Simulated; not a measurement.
Computed properties of Al

Al:
```cif
data_Al4
_chemical_formula_sum 'Al4'
_space_group_name_H-M_alt 'Fm-3m'
_space_group_IT_number 225
_space_group_name_Hall '-F 4 2 3'
_cell_length_a 4.04006
_cell_length_b 4.04006
_cell_length_c 4.04006
_cell_angle_alpha 90.000
_cell_angle_beta 90.000
_cell_angle_gamma 90.000
loop_
_atom_site_label
_atom_site_type_symbol
_atom_site_symmetry_multiplicity
_atom_site_Wyckoff_symbol
_atom_site_fract_x
_atom_site_fract_y
_atom_site_fract_z
_atom_site_occupancy
Al1 Al 4 a 0.00000 0.00000 0.00000 1
```
(The calculation used a cell of 1 atom; values per cell refer to that cell.)

Space group Fm-3m (No. 225), fcc (Cu type); conventional cell a = b = c = 4.0401 Å, α = β = γ = 90.00°.

Method: plane-wave PAW PBE. Structure relaxed to zero pressure with the same functional. Other levels are named where they apply.

Cell and energy:

```yaml
volume_per_atom: 16.49 Å³
density: 2.72 g/cm³
```

Electronic structure:

```yaml
electronic_character: metallic (no gap)
Density of states at the Fermi level: 0.38 states/eV per atom (mean over ±0.08 eV)
```

Mechanics:

```yaml
Bulk modulus (Birch–Murnaghan fit): 77.8 GPa
Pressure derivative B′: 4.7
Elastic constants (relaxed ions, GPa): C11 = 114, C12 = 59.9, C44 = 37.2
mechanical_stability: stable (all eigenvalues of C positive)
hill_bulk_and_shear_moduli: 78.0 and 32.7 GPa
Young's modulus: 86.2 GPa
Poisson's ratio: 0.32
debye_temperature_from_the_elastic_constants: 454 K
```

Measured values beside these (the calculation is for a static lattice, so differences also hold thermal and zero-point effects unless the basis says static lattice):

```tsv
quantity	measured	PBE	basis and source
a (Å)	4.018	4.040	static lattice; 0 K; static lattice: zero-point anharmonic expansion removed; as given in Daniel Mejia-Rodriguez, S. B. Trickey, Physical review. B. (2018), arXiv:1807.09216
B₀ (GPa)	80.8	77.8	static lattice; 0 K; corrected for temperature and zero-point phonon effects; as given in H. Levämäki, M. P. J. Punkkinen, K. Kokko et al., Physical Review B (2014), arXiv:1402.3671
C11 (GPa)	114	114	0 K or low temperature; 0 K; low-temperature values given for 0 K; zero-point effects included; as given in Changle Li, Song Lu, Levente Vitos, Scripta Materialia (2021), arXiv:2102.01972
C12 (GPa)	61.9	59.9	0 K or low temperature; 0 K; low-temperature values given for 0 K; zero-point effects included; as given in Changle Li, Song Lu, Levente Vitos, Scripta Materialia (2021), arXiv:2102.01972
C44 (GPa)	31.6	37.2	0 K or low temperature; 0 K; low-temperature values given for 0 K; zero-point effects included; as given in Changle Li, Song Lu, Levente Vitos, Scripta Materialia (2021), arXiv:2102.01972
```

The cell was relaxed with PBE under the symmetry of its start. As this level gives no gap, shear constants depend on the k-mesh and smearing (Fermi–Dirac, 0.1 eV here).

Potentials: the later of the program's two PAW sets.
